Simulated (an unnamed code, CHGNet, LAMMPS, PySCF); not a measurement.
Lattice parameter a of rock-salt MgO: levels of theory against measurement

Reference value: 4.189 Å (measured, static lattice: zero-point anharmonic expansion removed; as tabulated in Mejia-Rodriguez and Trickey (2018), arXiv:1807.09216).

```
level (code)                                    value (Å)
-------------------------------------------  ------------
ionic model pedone2006 (rigid ions, LAMMPS)         4.240
CHGNet 0.3.0 (CHGNet)                                   ?
LDA (unnamed code)                                            ?
PBE (unnamed code)                                        4.254
PBEsol (unnamed code)                                         ?
PBE-D4 (unnamed code)                                     4.226
rVV10 (unnamed code)                                      4.252
r²SCAN (unnamed code)                                     4.204
r²SCAN-D4 (unnamed code)                                      ?
HSE06 (unnamed code)                                      4.202
Hartree–Fock (PySCF)                         4.181 ± 0.02
MP2 (PySCF)                                  4.243 ± 0.02
```

Question: Some entries are withheld; supply them.

Answer: 
- CHGNet 0.3.0 (CHGNet), value (Å): 4.257
- LDA (unnamed code), value (Å): 4.160
- PBEsol (unnamed code), value (Å): 4.215
- r²SCAN-D4 (unnamed code), value (Å): 4.194

Errors against the reference: ionic model pedone2006 +1.22 %, CHGNet 0.3.0 +1.62 %, LDA -0.69 %, PBE +1.55 %, PBEsol +0.62 %, PBE-D4 +0.88 %, rVV10 +1.50 %, r²SCAN +0.36 %, r²SCAN-D4 +0.12 %, HSE06 +0.31 %, Hartree–Fock -0.19 %, MP2 +1.29 %.

Leaving aside ionic model pedone2006, which can be fitted to such values or carry a doubt: Nearest, and too close to rank with a margin of 0.12 % (twice that across the reference) picked here for doubts on the reference and the settings: r²SCAN-D4 (+0.12 %), Hartree–Fock (-0.19 %). Farthest off, and again too close to rank: CHGNet 0.3.0 (+1.62 %), PBE (+1.55 %), rVV10 (+1.50 %) and, given its bar, MP2 (+1.29 %). Within 0.5 %: r²SCAN, r²SCAN-D4, HSE06, Hartree–Fock (whose bar reaches past that). The lowest first-principles rung that does so: DFT without exact exchange (r²SCAN, r²SCAN-D4).

A ± on a computed value is a rough bar: the spread of its extrapolation, a floor set from checks against published values, or a statistical error. Cutoffs and k meshes differ between the levels. The unnamed code's density-functional and Hartree–Fock values are scalar-relativistic unless marked +SOC, with PAW data made under PBE.

Empirical potentials (ionic model pedone2006) are fitted to chosen data, which need not cover the solid at hand: agreement can be built in, and what lay outside the fit can be far off. Machine-learned potentials (CHGNet 0.3.0) are trained on DFT data, which may include these solids.

Differences are worked out from the printed values.
